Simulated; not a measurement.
## Rh, first-principles data

Rh:
```
CELL_PARAMETERS angstrom
      0.00000     1.89994     1.89994
      1.89994     0.00000     1.89994
      1.89994     1.89994     0.00000
ATOMIC_POSITIONS crystal
  Rh 0.00000 0.00000 0.00000
```

Space group Fm-3m (No. 225), fcc (Cu type); conventional cell a = b = c = 3.7999 Å, α = β = γ = 90.00°.

Method: r²SCAN in a plane-wave PAW code. Structure relaxed to zero pressure with the same functional. Other levels are named where they apply.

Cell and energy:

| Property | Value |
|---|---|
| Volume per atom | 13.72 Å³ |
| Density | 12.46 g/cm³ |

Electronic structure:

| Item | Value |
|---|---|
| Electronic character | metallic (no gap) |
| Density of states at the Fermi level | 1.2 states/eV per atom (mean over ±0.08 eV) |
| Gap with spin–orbit coupling | none (metallic) |

Mechanics:

| Item | Result |
|---|---|
| Bulk modulus (Birch–Murnaghan fit) | 282 GPa |
| Pressure derivative B′ | 5.2 |
| Elastic constants (relaxed ions, GPa) | C11 = 445, C12 = 200, C44 = 196 |
| Mechanical stability | stable (all eigenvalues of C positive) |
| Hill bulk and shear moduli | 282 and 162 GPa |
| Young's modulus | 409 GPa |
| Poisson's ratio | 0.26 |
| Debye temperature from the elastic constants | 499 K |

Measured values beside these (the calculation is for a static lattice, so differences also hold thermal and zero-point effects unless the basis says static lattice):

| quantity | measured | r²SCAN | basis and source |
|---|---|---|---|
| a (Å) | 3.794 | 3.800 | static lattice; 0 K; static lattice: zero-point anharmonic expansion removed; as given in Daniel Mejia-Rodriguez, S. B. Trickey, Physical review. B. (2018), arXiv:1807.09216 |
| B₀ (GPa) | 271 | 282 | static lattice; 0 K; corrected for temperature and zero-point phonon effects; as given in H. Levämäki, M. P. J. Punkkinen, K. Kokko et al., Physical Review B (2014), arXiv:1402.3671 |
| C11 (GPa) | 413 | 445 | temperature not stated; as given in Michael J. Mehl, Dimitrios A. Papaconstantopoulos, Physical review. B, Condensed matter (1996), arXiv:mtrl-th/9602003 |
| C12 (GPa) | 194 | 200 | temperature not stated; as given in Michael J. Mehl, Dimitrios A. Papaconstantopoulos, Physical review. B, Condensed matter (1996), arXiv:mtrl-th/9602003 |
| C44 (GPa) | 184 | 196 | temperature not stated; as given in Michael J. Mehl, Dimitrios A. Papaconstantopoulos, Physical review. B, Condensed matter (1996), arXiv:mtrl-th/9602003 |

The r²SCAN relaxation kept the symmetry of its start. The run is not spin-polarised. As this level gives no gap, shear constants depend on the k-mesh and smearing (Fermi–Dirac, 0.1 eV here). On the denser mesh and wider smearing of the elastic run this cell carries a stress of 0.4 GPa. Spin–orbit coupling is left out wherever it is not named.

Potentials: the later of the program's two PAW sets.
